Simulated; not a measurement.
# SiH (quartet): correlated methods under varied settings at distance Si1–H2 = 3.276 Å

What do other methods and options give for SiH (quartet) at this geometry, and how long do they take?

Computed with an electronic-structure code, Gaussian basis. Level: the settings change from run to run.

18 further runs of the same task are left out: 1 for a mislabelled method, 11 that didn't finish, 6 set aside as unsound or not needed.

## Step 1: The system

The geometry derives from a PBE0/def2-TZVP stationary point (not a proven minimum). One bond is set to the value named and the two fragments are kept rigid.

2 atoms, charge 0, spin multiplicity 4.

Atoms are counted from 1 here; the program's logs count them from 0.

No contacts short enough for the rule that draws bonds.

Geometry (Å):

| atom | x (Å) | y (Å) | z (Å) |
| --- | --- | --- | --- |
| Si1 | 0.0000 | 0.0000 | 0.0000 |
| H2 | 0.0000 | 0.0000 | 3.2760 |

## Step 2: CCSDT on UHF/6-31G*

Input file in.yaml:

```yaml
crystal:
  periodic: [false, false, false]
  atoms:
    - {symbol: Si, position_ang: [0.000000, 0.000000, 0.000000]}
    - {symbol: H, position_ang: [0.000000, 0.000000, 3.276000]}
basis:
  gaussian: {orbitals: "6-31G*"}
magnetization: {spin_polarized: true, initial_magnetization: 3}
hamiltonian: {pseudopotentials: {relativity: none}}
correlation: {method: ccsdt, electrons: outside_noble_gas}
scf: {lower_state_search: full}
```

The run is started by

```console
$ dft run in.yaml --threads 1 --pin off --events-out ev --progress --plain --max-ram 2393MiB
```

The program printed, shortened:

```text
Functional definition: HF
  name "HF"
  cite "Fock, Z. Phys. 61, 126 (1930) doi:10.1007/BF01340294"
  parent pbe
[...]
307 factors; integrals over basis functions are off by at most 6.2e-8 eV
[...]
mean field -7873.08646554 eV, -289.3305910389 hartree, gradient 1.6e-6 eV, S^2 3.756202; 13 other end points of the search recorded, 0 dependent functions left out
determinant -7873.08646554 eV, -289.3305910389 hartree, with singles and doubles -7874.62580495 eV, -289.3871607189 hartree
determinant -7872.96057744 eV, -289.3259647364 hartree, with singles and doubles -7874.50548312 eV, -289.3827389732 hartree
determinant -7870.56026751 eV, -289.2377549738 hartree, with singles and doubles -7871.04274291 eV, -289.2554856175 hartree
determinant -7873.08646554 eV, -289.3305910389 hartree, with singles and doubles -7874.62614064 eV, -289.3871730552 hartree
determinant -7872.96057744 eV, -289.3259647364 hartree, with singles and doubles -7874.50559013 eV, -289.3827429055 hartree
5 core orbitals not correlated: weight in the atoms' cores, before any rotation towards them, 1.000 or more for the frozen orbitals, at most 0.000 for the correlated occupied ones
reference -7873.08646554 eV, -289.3305910389 hartree; 4, 1 occupied and 12, 15 virtual orbitals, 307 factors
second order -1.09716926 eV of doubles, -0.00000000 eV of singles
cycle   1  -1.39591261 eV  change   -3.0e-1 eV  update   5.1e-2
[...]
cycle  14  -1.57053738 eV  change   -1.3e-8 eV  update   6.0e-7
Total energy: -7874.65700292 eV, -289.3883072231 hartree
```

It took 1 s on 1 thread of Arm Neoverse V1, shared host.

From the report: ⟨S²⟩ of the determinant 3.756 (pure quartet: 3.75); correlation -1.5705 eV; T1 0.009; largest double amplitude 0.10.

## Step 3: CCSD on ROHF/cc-pVTZ

Input file in.yaml:

```yaml
crystal:
  periodic: [false, false, false]
  atoms:
    - {symbol: Si, position_ang: [0.000000, 0.000000, 0.000000]}
    - {symbol: H, position_ang: [0.000000, 0.000000, 3.276000]}
basis:
  gaussian: {orbitals: cc-pVTZ, fitting: {mean_field: def2-universal-jkfit}}
magnetization: {spin_polarized: false, initial_magnetization: 3}
correlation: {method: ccsd, electrons: all}
scf: {omitted_lower_state_checks: [cluster_reference]}
```

Same command.

The program printed, shortened:

```text
Functional definition: HF
  name "HF"
  cite "Fock, Z. Phys. 61, 126 (1930) doi:10.1007/BF01340294"
  parent pbe
[...]
146 factors; integrals over basis functions are off by at most 1.6e0 eV
[...]
mean field -7873.67624836 eV, -289.3522651578 hartree, gradient 1.9e-6 eV, S^2 3.750000; 7 other end points of the search recorded, 0 dependent functions left out
reference -7873.67624836 eV, -289.3522651578 hartree; 9, 6 occupied and 39, 42 virtual orbitals, 146 factors
second order -3.05370607 eV of doubles, -0.06808530 eV of singles
cycle   1  -3.45752546 eV  change   -3.3e-1 eV  update   5.3e-2
[...]
cycle  10  -3.60332800 eV  change   -1.3e-5 eV  update   1.8e-5
Total energy: -7877.27957636 eV, -289.4846850195 hartree
Checks for a lower state left out: cluster_reference
```

Wall time 0.81 s (1 thread of Arm Neoverse V1, shared host).

From the report: correlation -3.6033 eV; T1 0.012; largest double amplitude 0.08.

## Step 4: HF/cc-pVTZ

Input file in.yaml:

```yaml
crystal:
  periodic: [false, false, false]
  atoms:
    - {symbol: Si, position_ang: [0.000000, 0.000000, 0.000000]}
    - {symbol: H, position_ang: [0.000000, 0.000000, 3.276000]}
basis:
  gaussian: {orbitals: cc-pVTZ}
magnetization: {spin_polarized: true, initial_magnetization: 3}
hamiltonian: {xc: hf}
output: {forces: true, orbitals: {seedname: orbitals}}
```

The command is unchanged.

The program printed, shortened:

```text
Functional definition: HF
  name "HF"
  cite "Fock, Z. Phys. 61, 126 (1930) doi:10.1007/BF01340294"
  parent pbe
[...]
415 factors; their error is unknown
[...]
mean field -7873.79193848 eV, -289.3565166913 hartree, gradient 9.2e-6 eV, S^2 3.764598; 3 other end points of the search recorded, 0 dependent functions left out
[...]
reference -7873.79193848 eV, -289.3565166913 hartree; 9, 6 occupied and 39, 42 virtual orbitals, 415 factors
Total energy: -7873.79193848 eV, -289.3565166913 hartree
Atom 0 at     0.000000     0.000000     0.000000 Å, force    -0.000000    -0.000000     0.017813 eV/Å
Atom 1 at     0.000000     0.000000     3.276000 Å, force     0.000000     0.000000    -0.017813 eV/Å
Dipole moment:    -0.000000    -0.000000     0.018731 e Å
```

Run time: 0.48 s. Hardware: 1 thread of Arm Neoverse V1, shared host.

From the report: ⟨S²⟩ of the determinant 3.765 (pure quartet: 3.75).

## Step 5: CCSD(T) on ROHF/6-31++G**

Input file in.yaml:

```yaml
crystal:
  periodic: [false, false, false]
  atoms:
    - {symbol: Si, position_ang: [0.000000, 0.000000, 0.000000]}
    - {symbol: H, position_ang: [0.000000, 0.000000, 3.276000]}
basis:
  gaussian: {orbitals: "6-31++G**"}
magnetization: {spin_polarized: false, initial_magnetization: 3}
correlation: {method: ccsd_t, electrons: outside_noble_gas}
accuracy: high
scf: {lower_state_search: light}
output: {forces: true}
```

Launched as before.

The program printed, shortened:

```text
Functional definition: HF
  name "HF"
  cite "Fock, Z. Phys. 61, 126 (1930) doi:10.1007/BF01340294"
  parent pbe
[...]
435 factors; integrals over basis functions are off by at most 3.5e-9 eV
[...]
mean field -7873.03282180 eV, -289.3286196677 hartree, gradient 2.2e-8 eV, S^2 3.750000; 7 other end points of the search recorded, 0 dependent functions left out
[...]
determinant -7873.03282180 eV, -289.3286196677 hartree, with singles and doubles -7874.65830214 eV, -289.3883549685 hartree
determinant -7872.91311576 eV, -289.3242205522 hartree, with singles and doubles -7874.54519779 eV, -289.3841984605 hartree
determinant -7873.03282180 eV, -289.3286196677 hartree, with singles and doubles -7874.65871884 eV, -289.3883702820 hartree
determinant -7872.91311576 eV, -289.3242205522 hartree, with singles and doubles -7874.54534411 eV, -289.3842038373 hartree
[...]
5 core orbitals not correlated: weight in the atoms' cores, before any rotation towards them, 1.000 or more for the frozen orbitals, at most 0.000 for the correlated occupied ones
reference -7873.03282180 eV, -289.3286196677 hartree; 4, 1 occupied and 20, 23 virtual orbitals, 435 factors
second order -1.13083283 eV of doubles, -0.04754638 eV of singles
cycle   1  -1.62589678 eV  change    2.6e-7 eV  update   3.0e-6
[...]
cycle  15  -1.62589637 eV  change   1.1e-10 eV  update  3.6e-10
perturbative correction -0.02525121 eV, -0.0009279648 hartree
[...]
Total energy: -7874.68396937 eV, -289.3892982220 hartree
Atom 0 at     0.000000     0.000000     0.000000 Å, force     0.000000    -0.000000     0.029015 eV/Å
Atom 1 at     0.000000     0.000000     3.276000 Å, force    -0.000000     0.000000    -0.029015 eV/Å
Dipole moment:     0.000000    -0.000000     0.012956 e Å
```

It took 1.4 s on 1 thread of Arm Neoverse V1, shared host.

From the report: correlation -1.6511 eV; T1 0.017; largest double amplitude 0.07.

## Step 6: CASSCF(5,5)/aug-cc-pVDZ

Input file in.yaml:

```yaml
crystal:
  periodic: [false, false, false]
  atoms:
    - {symbol: Si, position_ang: [0.000000, 0.000000, 0.000000]}
    - {symbol: H, position_ang: [0.000000, 0.000000, 3.276000]}
basis:
  gaussian: {orbitals: aug-cc-pVDZ}
magnetization: {spin_polarized: false, initial_magnetization: 3}
correlation: {active_space: {window: {electrons: 5, orbitals: 5}}}
```

Same command.

The program printed:

```text
Functional definition: HF
  name "HF"
  cite "Fock, Z. Phys. 61, 126 (1930) doi:10.1007/BF01340294"
  parent pbe
  exchange = exact_x
  correlation = 0
363 factors; integrals over basis functions are off by at most 6.8e-4 eV
mean field evaluation 1: about -7872.3741 eV, gradient 6.4e0 eV
mean field evaluation 2: about -7872.3741 eV, gradient 6.4e0 eV
mean field evaluation 4: about -7873.5221 eV, gradient 5.2e-1 eV
mean field evaluation 8: about -7873.5255 eV, gradient 1.6e-3 eV
mean field evaluation 16: about -7873.4055 eV, gradient 1.3e-4 eV
mean field evaluation 32: about -7873.5061 eV, gradient 7.4e-1 eV
mean field -7873.52549540 eV, -289.3467250888 hartree, gradient 1.7e-6 eV, S^2 3.750000; 7 other end points of the search recorded, 0 dependent functions left out
reference -7873.52549540 eV, -289.3467250888 hartree; 9, 6 occupied and 27, 30 virtual orbitals, 363 factors
state -7873.89294501 eV, -289.3602286128 hartree
Total energy: -7873.89294501 eV, -289.3602286128 hartree
```

Wall time 1.5 s (1 thread of Arm Neoverse V1, shared host).

From the report: 25 determinants; active occupations 1.96, 1.00, 1.00, 1.00, 0.04.

## Step 7: CCSDT(Q) on ROHF/cc-pVTZ

Input file in.yaml:

```yaml
crystal:
  periodic: [false, false, false]
  atoms:
    - {symbol: Si, position_ang: [0.000000, 0.000000, 0.000000]}
    - {symbol: H, position_ang: [0.000000, 0.000000, 3.276000]}
basis:
  gaussian: {orbitals: cc-pVTZ}
magnetization: {spin_polarized: false, initial_magnetization: 3}
correlation: {method: ccsdt_q, electrons: outside_noble_gas}
accuracy: high
output: {forces: true}
```

Same command.

The program printed, shortened:

```text
Functional definition: HF
  name "HF"
  cite "Fock, Z. Phys. 61, 126 (1930) doi:10.1007/BF01340294"
  parent pbe
[...]
549 factors; integrals over basis functions are off by at most 3.6e-9 eV
[...]
mean field -7873.67636835 eV, -289.3522695672 hartree, gradient 2.3e-8 eV, S^2 3.750000; 7 other end points of the search recorded, 0 dependent functions left out
[...]
determinant -7873.67636835 eV, -289.3522695672 hartree, with singles and doubles -7875.86078170 eV, -289.4325452774 hartree
determinant -7873.55734801 eV, -289.3478956505 hartree, with singles and doubles -7875.74811277 eV, -289.4284047704 hartree
determinant -7873.67636835 eV, -289.3522695672 hartree, with singles and doubles -7875.82184465 eV, -289.4311143671 hartree
determinant -7873.55734801 eV, -289.3478956505 hartree, with singles and doubles -7875.70962067 eV, -289.4269902118 hartree
[...]
5 core orbitals not correlated: weight in the atoms' cores, before any rotation towards them, 1.000 or more for the frozen orbitals, at most 0.000 for the correlated occupied ones
reference -7873.67636835 eV, -289.3522695672 hartree; 4, 1 occupied and 39, 42 virtual orbitals, 549 factors
second order -1.59125563 eV of doubles, -0.06684278 eV of singles
cycle   1  -2.00259300 eV  change   -3.4e-1 eV  update   5.9e-2
[...]
cycle  30  -2.23818144 eV  change   2.9e-10 eV  update  6.1e-10
perturbative correction -0.00175883 eV, -0.0000646357 hartree
[...]
Total energy: -7875.91630862 eV, -289.4345858538 hartree
Atom 0 at     0.000000     0.000000     0.000000 Å, force     0.000000    -0.000000     0.053475 eV/Å
Atom 1 at     0.000000     0.000000     3.276000 Å, force    -0.000000     0.000000    -0.053475 eV/Å
Dipole moment:     0.000000    -0.000000     0.020877 e Å
```

Run time: 72 s. Hardware: 1 thread of Arm Neoverse V1, shared host; peak memory 1.4 GiB.

From the report: correlation -2.2399 eV; T1 0.022; largest double amplitude 0.08.

## Step 8: All runs side by side

Where basis and cores are those of an earlier FCI/cc-pVTZ run (-7875.9166 eV), and the state is the same kind, the miss against it is given.

| level | correlated | functions | energy (eV) | from FCI (meV) | time |
| --- | --- | --- | --- | --- | --- |
| CCSDT on UHF/6-31G* | outside noble gas | 21 | -7874.6570 |  | 1 s |
| CCSD on ROHF/cc-pVTZ | all | 48 | -7877.2796 |  | 0.81 s |
| HF/cc-pVTZ |  | 48 | -7873.7919 | 2124.6 | 0.48 s |
| CCSD(T) on ROHF/6-31++G** | outside noble gas | 29 | -7874.6840 |  | 1.4 s |
| CASSCF(5,5)/aug-cc-pVDZ |  | 36 | -7873.8929 |  | 1.5 s |
| CCSDT(Q) on ROHF/cc-pVTZ | outside noble gas | 48 | -7875.9163 | 0.3 | 72 s |

## Step 9: Results

```
quantity                           value
    runs                               6
quickest              HF/cc-pVTZ, 0.48 s
 slowest  CCSDT(Q) on ROHF/cc-pVTZ, 72 s
```

Total energies in different bases, with other cores or another treatment of relativity can't be set against each other. CCSDT(Q) on ROHF/cc-pVTZ took 150 times as long as HF/cc-pVTZ; the jobs differ in more than the method. Hartree-Fock, CASSCF and CASCI lack dynamic correlation by design.
